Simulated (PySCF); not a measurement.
HCl, charge -1, doublet, at the geometry of the source list (a state made from the parent by changing its charge; the spin is typed, not shown lowest) (in this run its highest filled SCF level lies above zero, so its values depend strongly on the basis, on diffuse functions most of all); BLYP/def2-SV(P) run with PySCF.

The PySCF input:
```python
from pyscf import gto, scf, dft

mol = gto.Mole()
mol.atom = '''
    Cl    0.63810000    0.00000000    0.00000000
    H    -0.63810000    0.00000000    0.00000000
'''
mol.basis = 'def2-sv(p)'
mol.charge = -1
mol.spin = 1
mol.verbose = 5
mol.build()

mf = dft.UKS(mol)
mf.xc = 'blyp'
mf.grids.atom_grid = (150, 974)
mf.kernel()
```

What the program printed (banner, timings and long lists left out):

```
PySCF version 2.14.0

[INPUT] verbose = 5
[INPUT] max_memory = 4000
[INPUT] num. atoms = 2
[INPUT] num. electrons = 19
[INPUT] charge = -1
[INPUT] spin (= nelec alpha-beta = 2S) = 1
[INPUT] symmetry False subgroup None
[INPUT] Mole.unit = angstrom
[INPUT] Symbol           X                Y                Z      unit          X                Y                Z       unit  Magmom
[...]
[INPUT] ---------------- BASIS SET ----------------
[INPUT] l, kappa, [nprim/nctr], expnt,             c_1 c_2 ...
[INPUT] H
[...]
                                1.9622572         0.13796524
                                0.44453796        0.47831935
[...]
[INPUT] Cl
[...]
                                1571.7365221      0.014754727977
                                357.12065523      0.066679112875
                                100.25185935      0.17228924084
                                30.812727554      0.158837861
[...]
                                5.7045760975      0.60841752753
                                2.3508376809      0.54352153355
[...]
                                72.102015515      -0.063563355471
                                22.532680262      -0.24016428276
                                7.8991765444      -0.47798866557
                                2.8767268321      -0.38515850005
[...]
nuclear repulsion = 7.04906173455571
number of shells = 10
number of NR pGTOs = 40
number of NR cGTOs = 20
basis = def2-sv(p)
ecp = {}

******** <class 'pyscf.dft.uks.UKS'> ********
method = UKS
initial guess = minao
damping factor = 0
level_shift factor = 0
DIIS = <class 'pyscf.scf.diis.CDIIS'>
diis_start_cycle = 1
diis_space = 8
diis_damp = 0
SCF conv_tol = 1e-09
SCF conv_tol_grad = None
SCF max_cycles = 50
direct_scf = True
direct_scf_tol = 1e-13
number electrons alpha = 10  beta = 9
XC library pyscf.dft.libxc version 7.1.2
    S. Lehtola, C. Steigemann, M. J. T. Oliveira, and M. A. L. Marques,  SoftwareX 7, 1–5 (2018)
XC functionals = blyp
    A. D. Becke,  Phys. Rev. A 38, 3098 (1988)
    C. Lee, W. Yang, and R. G. Parr,  Phys. Rev. B 37, 785 (1988)
    B. Miehlich, A. Savin, H. Stoll, and H. Preuss,  Chem. Phys. Lett. 157, 200 (1989)
radial grids:
    Treutler-Ahlrichs [JCP 102, 346 (1995); DOI:10.1063/1.469408] (M4) radial grids

becke partition: Becke, JCP 88, 2547 (1988); DOI:10.1063/1.454033
pruning grids: <function nwchem_prune>
grids dens level: 3
symmetrized grids: False
atomic radii adjust function: <function treutler_atomic_radii_adjust>
User specified grid scheme (150, 974)
small_rho_cutoff = 0
Set gradient conv threshold to 3.16228e-05
atom Cl rad-grids = 150, ang-grids = [ 50  50  50  50  50  50  50  50  50  50  50  50  50  50  50  50  50  50
  50  50  50  50  50  50  50  50  50  50  50  50  50  50  50  50  50  50
  50  50  50  50  50  50  50  50  86  86  86  86  86  86  86  86  86  86
  86  86  86  86  86  86  86  86  86  86  86  86  86  86  86 770 770 770
 770 770 770 770 770 770 770 770 770 770 770 770 770 974 974 974 974 974
 974 974 974 974 974 974 974 974 974 974 974 974 974 974 974 974 974 974
 974 974 974 974 974 974 974 974 974 974 974 974 770 770 770 770 770 770
 770 770 770 770 770 770 770 770 770 770 770 770 770 770 770 770 770 770
 770 770 770 770 770 770]
atom H rad-grids = 150, ang-grids = [ 50  50  50  50  50  50  50  50  50  50  50  50  50  50  50  50  50  50
  50  50  50  50  50  50  50  50  50  50  50  50  50  50  50  50  50  50
  50  50  50  50  50  50  50  50  50  50  86  86  86  86  86  86  86  86
  86  86  86 770 770 770 770 770 770 770 770 770 770 770 770 770 770 974
 974 974 974 974 974 974 974 974 974 974 974 974 974 974 974 974 974 974
 974 974 974 974 974 974 974 974 974 974 974 974 974 974 974 974 974 974
 974 974 974 974 770 770 770 770 770 770 770 770 770 770 770 770 770 770
 770 770 770 770 770 770 770 770 770 770 770 770 770 770 770 770 770 770
 770 770 770 770 770 770]
tot_boxes 891, boxes in each direction [9 7 7]
Padding 0 grids
tot grids = 157080
[...]
  alpha mo_energy =
[-1.00363258e+02 -8.83460420e+00 -6.67123602e+00 -6.66352526e+00
 -6.66352526e+00 -4.37152898e-01 -1.00356956e-01  2.60218042e-02
  2.60218042e-02  2.69478940e-01  5.84605020e-01  7.52871591e-01
  1.00899009e+00  1.00899009e+00  1.03593766e+00  1.03593766e+00
  1.10275061e+00  1.10275061e+00  1.15634266e+00  1.39938458e+00]
  beta  mo_energy =
[-1.00361193e+02 -8.83257055e+00 -6.66691825e+00 -6.66183391e+00
 -6.66183391e+00 -4.24847419e-01 -8.05236666e-02  3.17422657e-02
  3.17422657e-02  3.24602400e-01  6.11877879e-01  7.64803228e-01
  1.02108747e+00  1.02108747e+00  1.04237313e+00  1.04237313e+00
  1.10703127e+00  1.10703127e+00  1.18151852e+00  1.42035671e+00]
multiplicity <S^2> = 0.75028354  2S+1 = 2.0002835
nelec by numeric integration = [10.  9.]
E1 = -655.5211519368316  E2 = 187.9662463857285  Ecoul = 216.85399582058938  Exc = -28.887749434860854
cycle= 6 E= -460.505843816547  delta_E= -3.93e-07  |g|= 7.86e-05  |ddm|= 0.00137
  alpha mo_energy =
[-1.00363294e+02 -8.83461952e+00 -6.67125611e+00 -6.66354164e+00
 -6.66354164e+00 -4.37165148e-01 -1.00373602e-01  2.60125186e-02
  2.60125186e-02  2.69454669e-01  5.84599849e-01  7.52859179e-01
  1.00897531e+00  1.00897531e+00  1.03593049e+00  1.03593049e+00
  1.10274117e+00  1.10274117e+00  1.15632985e+00  1.39937159e+00]
  beta  mo_energy =
[-1.00361227e+02 -8.83258532e+00 -6.66693776e+00 -6.66184950e+00
 -6.66184950e+00 -4.24864876e-01 -8.05737534e-02  3.17356664e-02
  3.17356664e-02  3.24588232e-01  6.11817012e-01  7.64789490e-01
  1.02107184e+00  1.02107184e+00  1.04236947e+00  1.04236947e+00
  1.10702515e+00  1.10702515e+00  1.18149891e+00  1.42030958e+00]
multiplicity <S^2> = 0.75028318  2S+1 = 2.0002832
nelec by numeric integration = [10.  9.]
E1 = -655.5208118476858  E2 = 187.96590629059287  Ecoul = 216.853641105962  Exc = -28.88773481536912
cycle= 7 E= -460.505843822537  delta_E= -5.99e-09  |g|= 1.17e-05  |ddm|= 0.000207
  alpha mo_energy =
[-1.00363295e+02 -8.83462389e+00 -6.67126082e+00 -6.66354544e+00
 -6.66354544e+00 -4.37168893e-01 -1.00373887e-01  2.60087196e-02
  2.60087196e-02  2.69457276e-01  5.84604059e-01  7.52856955e-01
  1.00896991e+00  1.00896991e+00  1.03592617e+00  1.03592617e+00
  1.10273796e+00  1.10273796e+00  1.15632703e+00  1.39937063e+00]
  beta  mo_energy =
[-1.00361228e+02 -8.83258937e+00 -6.66694152e+00 -6.66185312e+00
 -6.66185312e+00 -4.24867161e-01 -8.05762127e-02  3.17332256e-02
  3.17332256e-02  3.24586722e-01  6.11814248e-01  7.64787197e-01
  1.02106974e+00  1.02106974e+00  1.04236626e+00  1.04236626e+00
  1.10702284e+00  1.10702284e+00  1.18149676e+00  1.42030718e+00]
multiplicity <S^2> = 0.75028317  2S+1 = 2.0002831
nelec by numeric integration = [10.  9.]
E1 = -655.5208784649783  E2 = 187.96597290778274  Ecoul = 216.85371147235213  Exc = -28.8877385645694
cycle= 8 E= -460.50584382264  delta_E= -1.03e-10  |g|= 5.12e-07  |ddm|= 4.33e-05
  alpha mo_energy =
[-1.00363296e+02 -8.83462425e+00 -6.67126118e+00 -6.66354584e+00
 -6.66354584e+00 -4.37169037e-01 -1.00373928e-01  2.60085740e-02
  2.60085740e-02  2.69457295e-01  5.84604145e-01  7.52856842e-01
  1.00896971e+00  1.00896971e+00  1.03592602e+00  1.03592602e+00
  1.10273780e+00  1.10273780e+00  1.15632694e+00  1.39937049e+00]
  beta  mo_energy =
[-1.00361229e+02 -8.83258969e+00 -6.66694181e+00 -6.66185350e+00
 -6.66185350e+00 -4.24867195e-01 -8.05761682e-02  3.17330625e-02
  3.17330625e-02  3.24586662e-01  6.11814209e-01  7.64787087e-01
  1.02106978e+00  1.02106978e+00  1.04236602e+00  1.04236602e+00
  1.10702269e+00  1.10702269e+00  1.18149680e+00  1.42030722e+00]
multiplicity <S^2> = 0.75028317  2S+1 = 2.0002832
nelec by numeric integration = [10.  9.]
E1 = -655.5208816030538  E2 = 187.96597604585793  Ecoul = 216.85371484812228  Exc = -28.88773880226436
Extra cycle  E= -460.50584382264  delta_E= -3.41e-13  |g|= 1.88e-07  |ddm|= 1.42e-06
converged SCF energy = -460.50584382264  <S^2> = 0.75028317  2S+1 = 2.0002832
```
